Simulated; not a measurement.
According to DFT-PBEsol with PAW potentials, MgS in the rock salt structure (Fm-3m) relaxes to a = 5.181 Å. Mg has 6 nearest neighbours from 2.59 Å (octahedral); S has 6 nearest neighbours from 2.59 Å (octahedral). Against the elements it lies at -1.49 eV/atom, with no fitted shifts.

It is gapped at this level: 2.73 eV (indirect). The valence maximum lies at Γ and the conduction minimum at X (3 equivalent valleys). The screened hybrid HSE06 puts the gap at 3.83 eV. Electrons at the band edge weigh 0.29, 0.29, 0.53 mₑ (principal values).

The bulk modulus is 781 kbar. The relaxed-ion elastic constants in GPa are C11 = 153, C12 = 40.9, C44 = 54.2. The elastic constants imply a Debye temperature near 574 K. Perturbation theory gives ε∞ = 5.53. Letting the ions move raises it to ε0 = 14.8. Born charges are Mg +2.31, S -2.31 e. The phonon dispersion is stable (no imaginary branch). Without the LO–TO term the highest mode at Γ lies at 243 cm^-1.

Measured, for comparison: a (Å) 5.188 [static lattice; 0 K; as given in Tamar Goldzak, Xiao Wang, Hong-Zhou Ye et al., The Journal of Chemical Physics (2022), arXiv:2208.04865] against 5.181; B₀ (GPa) 81.0 [static lattice; 0 K; as given in Tamar Goldzak, Xiao Wang, Hong-Zhou Ye et al., The Journal of Chemical Physics (2022), arXiv:2208.04865] against 78.1; ω_TO (cm⁻¹) 240 [temperature not stated; as given in Artem Chmeruk, Maribel Núñez-Valdez, Applied Physics A (2023), arXiv:2212.11645] against 243. The calculation is for a static lattice.

The cell was relaxed with PBEsol under the symmetry of its start. The references are the lowest solids computed at this level, not always the standard phases.

Potentials: the earlier of the program's two PAW sets. The files were generated under PBE; for other functionals the program regenerates the frozen cores, and for LDA and PBEsol the local potential too.
